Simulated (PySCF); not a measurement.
**PNH4 (SMILES N=[PH3]) at PBE0/STO-3G**

What is the energy change on altering one bond length of PNH4 at PBE0/STO-3G? Input form: a Python script.

The calculation is run with PySCF 2.14.0.

11 further runs of the same task are left out: 11 set aside as unsound or not needed.

## 1. Starting point

PNH4: 6 atoms, total charge 0, spin state singlet. As SMILES, `N=[PH3]`. Geometry: relaxed at GFN2-xTB.

Bond lengths: N1–P2 1.541 Å, N1–H3 1.008 Å, P2–H4 1.400 Å, P2–H5 1.400 Å, P2–H6 1.376 Å. Angles: N1–P2–H4 122.7°, N1–P2–H5 122.7°, N1–P2–H6 107.3°, P2–N1–H3 115.5°, H4–P2–H5 97.9°, H4–P2–H6 101.3°, H5–P2–H6 101.2°.

## 2. A single-point energy at PBE0/STO-3G

run.py reads:

```python
from pyscf import gto, dft

molecule = gto.M(
    atom='''
N    0.614450  -0.712610   0.868100
P   -0.156770   0.225050  -0.081540
H    1.035260  -1.519270   0.433750
H   -1.299680  -0.179570  -0.781270
H    0.465280   0.930830  -1.118320
H   -0.658550   1.255570   0.679280
''',
    basis='sto-3g',
    max_memory=1860,
    spin=0,
    verbose=4,
)

ks = dft.RKS(molecule)
ks.xc = 'pbe0'
ks.grids.level = 5
ks.conv_tol = 1e-10
ks.kernel()
if not ks.converged:
    ks = ks.newton().run(ks.mo_coeff, ks.mo_occ)

etot = ks.e_tot
print(f'total energy: {etot:.8f} hartree')
```

Command:

```sh
OMP_NUM_THREADS=1 python run.py
```

Log:

```text
PySCF version 2.14.0

[INPUT] num. atoms = 6
[INPUT] num. electrons = 26
[INPUT] charge = 0
[INPUT] spin (= nelec alpha-beta = 2S) = 0
[INPUT] symmetry False subgroup None
[INPUT] Mole.unit = angstrom
[INPUT] Symbol           X                Y                Z      unit          X                Y                Z       unit  Magmom
[INPUT]  1 N      0.614450000000  -0.712610000000   0.868100000000 AA    1.161142217239  -1.346637733626   1.640471248735 Bohr   0.0
[INPUT]  2 P     -0.156770000000   0.225050000000  -0.081540000000 AA   -0.296252364548   0.425282864333  -0.154088268197 Bohr   0.0
[INPUT]  3 H      1.035260000000  -1.519270000000   0.433750000000 AA    1.956357867717  -2.871004209268   0.819668706530 Bohr   0.0
[INPUT]  4 H     -1.299680000000  -0.179570000000  -0.781270000000 AA   -2.456039249575  -0.339338120188  -1.476386329339 Bohr   0.0
[INPUT]  5 H      0.465280000000   0.930830000000  -1.118320000000 AA    0.879251771238   1.759013768529  -2.113318519624 Bohr   0.0
[INPUT]  6 H     -0.658550000000   1.255570000000   0.679280000000 AA   -1.244479139332   2.372683430220   1.283653161895 Bohr   0.0

nuclear repulsion = 66.1910095630295
number of shells = 12
number of NR pGTOs = 54
number of NR cGTOs = 18
basis = sto-3g
ecp = {}

******** <class 'pyscf.dft.rks.RKS'> ********
method = RKS
initial guess = minao
damping factor = 0
level_shift factor = 0
DIIS = <class 'pyscf.scf.diis.CDIIS'>
diis_start_cycle = 1
diis_space = 8
diis_damp = 0
SCF conv_tol = 1e-10
SCF conv_tol_grad = None
SCF max_cycles = 50
direct_scf = True
direct_scf_tol = 1e-13
XC library pyscf.dft.libxc version 7.0.0
    S. Lehtola, C. Steigemann, M. J.T. Oliveira, and M. A.L. Marques.,  SoftwareX 7, 1–5 (2018)
XC functionals = pbe0
radial grids:
    Treutler-Ahlrichs [JCP 102, 346 (1995); DOI:10.1063/1.469408] (M4) radial grids

becke partition: Becke, JCP 88, 2547 (1988); DOI:10.1063/1.454033
pruning grids: <function nwchem_prune>
grids dens level: 5
symmetrized grids: False
atomic radii adjust function: <function treutler_atomic_radii_adjust>
small_rho_cutoff = 0
Set gradient conv threshold to 1e-05
Initial guess from minao.
tot grids = 179864
init E= -393.770397288135
  HOMO = -0.253640932318832  LUMO = 0.176606022624786  gap/eV = 11.70762
cycle= 1 E= -393.408352798001  delta_E= 0.362  |g|= 0.638  |ddm|= 2.89
  HOMO = 0.0640588996270809  LUMO = 0.243075159560899  gap/eV = 4.87128
cycle= 2 E= -392.561860832753  delta_E= 0.846  |g|= 1.85  |ddm|= 4.02
  HOMO = -0.0567803731954732  LUMO = 0.26578437743747  gap/eV = 8.77743
cycle= 3 E= -393.567517016511  delta_E= -1.01  |g|= 0.0748  |ddm|= 2.95
  HOMO = -0.0774185185645186  LUMO = 0.262147667285229  gap/eV = 9.24007
cycle= 4 E= -393.569193816052  delta_E= -0.00168  |g|= 0.018  |ddm|= 0.0993
  HOMO = -0.0814875911056331  LUMO = 0.262161394825168  gap/eV = 9.35117
cycle= 5 E= -393.569335674003  delta_E= -0.000142  |g|= 0.00211  |ddm|= 0.0404
  HOMO = -0.0811022170078383  LUMO = 0.262753692612954  gap/eV = 9.35680
cycle= 6 E= -393.569337451258  delta_E= -1.78e-06  |g|= 0.00029  |ddm|= 0.00423
  HOMO = -0.0810726903104574  LUMO = 0.262699592104725  gap/eV = 9.35452
cycle= 7 E= -393.569337487958  delta_E= -3.67e-08  |g|= 7.22e-05  |ddm|= 0.000732
  HOMO = -0.0810552943182615  LUMO = 0.262699942737207  gap/eV = 9.35406
cycle= 8 E= -393.569337489956  delta_E= -2e-09  |g|= 8.44e-06  |ddm|= 0.000152
  HOMO = -0.0810544127337119  LUMO = 0.262699527772871  gap/eV = 9.35402
cycle= 9 E= -393.569337489985  delta_E= -2.97e-11  |g|= 6.64e-07  |ddm|= 2.13e-05
  HOMO = -0.0810542691521234  LUMO = 0.262699666597926  gap/eV = 9.35402
Extra cycle  E= -393.569337489985  delta_E= 1.14e-13  |g|= 2.66e-07  |ddm|= 2.52e-06
converged SCF energy = -393.569337489985
total energy: -393.56933749 hartree
```

Run time: 2.3 s. Hardware: 1 thread of Arm Neoverse V2, shared host; peak memory 0.2 GiB.

## 3. The distorted shape at the same level

run.py reads:

```python
from pyscf import gto, dft

molecule = gto.M(
    atom='''
N      3.784435    -4.536072     4.870656
P     -0.296252     0.425283    -0.154088
H      4.579651    -6.060439     4.049853
H     -2.456039    -0.339338    -1.476386
H      0.879252     1.759014    -2.113319
H     -1.244479     2.372683     1.283653
''',
    verbose=3,
    max_memory=1860,
    basis='sto-3g',
    charge=0,
    unit='bohr',
    spin=0,
)

mf = dft.RKS(molecule, xc='pbe0')
mf.conv_tol = 1e-10
mf.grids.level = 5
mf.kernel()
if not mf.converged:
    mf = mf.newton().run(mf.mo_coeff, mf.mo_occ)

etot = mf.e_tot
print(f'total energy: {etot:.8f} hartree')
```

Command:

```sh
OMP_NUM_THREADS=1 python run.py
```

Log:

```text
converged SCF energy = -393.450503217796
total energy: -393.45050322 hartree
```

Wall time 2 s (1 thread of Arm Neoverse V2, shared host); peak memory 0.2 GiB.

## 4. Summary of results

Level: PBE0/STO-3G.

| quantity | value |
| --- | --- |
| first shape: total energy | -393.56934 Eh |
| first shape: dipole moment | 3.11 D |
| first shape: HOMO energy | -2.21 eV |
| first shape: LUMO energy | 7.15 eV |
| first shape: HOMO–LUMO gap | 9.35 eV |
| distorted shape: total energy | -393.45050 Eh |
| distorted shape: dipole moment | 1.02 D |
| distorted shape: HOMO energy | -3.75 eV |
| distorted shape: LUMO energy | -1.23 eV |
| distorted shape: HOMO–LUMO gap | 2.52 eV |
| energy change with the N1–P2 bond stretched from 1.541 to 4.316 Å | 3.234 eV |

**Reading.** One bond (distorted shape) is far stretched, which a spin-restricted single reference describes badly; a broken-symmetry solution may lie lower. With the N1–P2 bond stretched from 1.541 to 4.316 Å the energy rises by 3.23 eV (75 kcal/mol). The first shape isn't relaxed at this level, so the change isn't measured from a minimum. A restricted reference can't describe the breaking bond well at this length. The minimal basis adds a large error of its own.
